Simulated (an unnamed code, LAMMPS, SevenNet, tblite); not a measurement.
## Ladder of methods for the equilibrium lattice constant a of zinc-blende GaAs

Reference value: 5.64 Å (measured, static lattice: zero-point anharmonic expansion removed; as tabulated in Mejia-Rodriguez and Trickey (2018), arXiv:1807.09216).

```tsv
level (code)	value (Å)
BOP GaAs.bop.table (LAMMPS)	5.664
GFN1-xTB (tblite)	5.794
SevenNet-l3i5 (SevenNet)	5.753
LDA (unnamed code)	(withheld)
PBE (unnamed code)	(withheld)
rVV10 (unnamed code)	(withheld)
r²SCAN (unnamed code)	5.667
r²SCAN+rVV10 (unnamed code)	5.647
HSE06 (unnamed code)	5.683
```

Question: What belongs in the gaps?

Answer: 
- LDA (unnamed code), value (Å): 5.603
- PBE (unnamed code), value (Å): 5.745
- rVV10 (unnamed code), value (Å): 5.779

Errors against the reference: BOP GaAs.bop.table +0.43 %, GFN1-xTB +2.73 %, SevenNet-l3i5 +2.00 %, LDA -0.66 %, PBE +1.86 %, rVV10 +2.46 %, r²SCAN +0.48 %, r²SCAN+rVV10 +0.12 %, HSE06 +0.76 %.

Leaving aside BOP GaAs.bop.table, which can be fitted to such values or carry a doubt: The best agreement in this table is that of r²SCAN+rVV10 (+0.12 %). Farthest off: GFN1-xTB (+2.73 %). Within 0.5 %: r²SCAN, r²SCAN+rVV10.

GFN1-xTB: the method was fitted mainly to molecules. GFN1-xTB: this level closes the gap of the solid. GFN1-xTB: the run uses a supercell at the zone centre in place of a k mesh. Cutoffs and k meshes differ between the levels. The unnamed code's density-functional and Hartree–Fock values are scalar-relativistic unless marked +SOC, with PAW data made under PBE.

Empirical potentials (BOP GaAs.bop.table) are fitted to chosen data, which need not cover the solid at hand: agreement can be built in, and what lay outside the fit can be far off. Machine-learned potentials (SevenNet-l3i5) are trained on DFT data, which may include these solids.

Differences are worked out from the printed values.
